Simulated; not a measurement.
Elastic constant C44 of some fcc solids

Method: LDA (PAW). References are measured values corrected to a static lattice or taken at low temperature (these still hold zero-point motion).

Values in GPa.

```
solid   reference   LDA  error (%)
------  ---------  ----  ---------
fcc Pd       71.2  79.0      +11.0
fcc Pt       77.4  80.2       +3.6
fcc Al       31.6  30.2       -4.4
fcc Ni        132   161        +22
fcc Cu       81.8   102        +25
fcc Ag       51.1  61.9        +21
fcc Au       45.4  40.9       -9.9
```

Over these 7 solids the mean error is +9.7 %, the mean absolute error 13.8 % (median 11.0 %), and the worst case fcc Cu at +25 %; the value is too high in 5 of 7 cases.

All these references are low-temperature values that still hold zero-point motion.

Spin–orbit coupling is left out, also for the solids with elements from indium on (fcc Pt, fcc Au); its size isn't shown.

Differences are worked out from the printed values.

Each level is taken at its own relaxed cell. The program's density-functional and Hartree–Fock values are scalar-relativistic unless marked +SOC, with PAW data made under PBE.

The program's runs of these crystals have no spin polarisation, but for fcc Ni.

Density-functional runs with spin start from parallel moments for fcc Ni.

Not in this set, of the fcc solids with a reference value in our tables and a result at some level: 4 for a reference at room or unstated temperature (fcc Ca, fcc Ir, fcc Pb, fcc Rh). These can be a level's worst cases. Values held back for tests aren't counted. Layered and molecular crystals are counted apart. The metals Ce to Yb are counted apart.

References as tabulated in Li et al. (2021), arXiv:2102.01972; Malica and Corso (2021), arXiv:2109.00459.
